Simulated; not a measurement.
According to r²SCAN in a plane-wave PAW code, LiBr in the rock salt structure (Fm-3m) relaxes to a = 5.480 Å. Li has 6 nearest neighbours from 2.74 Å (octahedral); Br has 6 nearest neighbours from 2.74 Å (octahedral). Its formation energy from the elements is -1.73 eV/atom, with no fitted shifts.

It is gapped at this level: 5.87 eV (smallest direct gap 5.88 eV). The valence maximum lies on the K–Γ line, 82 % of the way from K and the conduction minimum at Γ. The screened hybrid HSE06 puts the gap at 6.21 eV. Gap from r²SCAN with spin–orbit coupling: 5.70 eV. The electron mass is 0.36 mₑ (isotropic). The hole mass is 0.49, 1.6, 15 mₑ (principal values).

The bulk modulus is 27.9 GPa. The relaxed-ion elastic constants in GPa are C11 = 48.0, C12 = 17.8, C44 = 21.2. The elastic constants imply a Debye temperature near 277 K. Perturbation theory gives ε∞ = 3.22. Letting the ions move raises it to ε0 = 14.3. Born charges are Li +1.22, Br -1.22 e. The phonon dispersion is stable (no imaginary branch). Without the LO–TO term the highest mode at Γ lies at 159 cm⁻¹. Bader charges are Li +0.91, Br -0.91 e.

Measured, for comparison: gap (eV) 7.60 [temperature not stated; as given in arXiv:2211.14644] against 5.87 (5.70 with spin–orbit coupling); HSE06 6.21; a (Å) 5.459 [0 K or low temperature; as given in Klaus Doll, Hermann Stoll, Physical review. B, Condensed matter (1998), arXiv:cond-mat/9801031] against 5.480; B₀ (GPa) 26.3 [0 K or low temperature; 4 K; as given in Klaus Doll, Hermann Stoll, Physical review. B, Condensed matter (1998), arXiv:cond-mat/9801031] against 27.9. The calculation is for a static lattice.

Symmetry was held in the r²SCAN relaxation. The references are the lowest solids computed at this level, not always the standard phases. Scalar-relativistic: spin–orbit coupling is off unless named, which matters more the heavier the elements.

Potentials: the later of the program's two PAW sets.
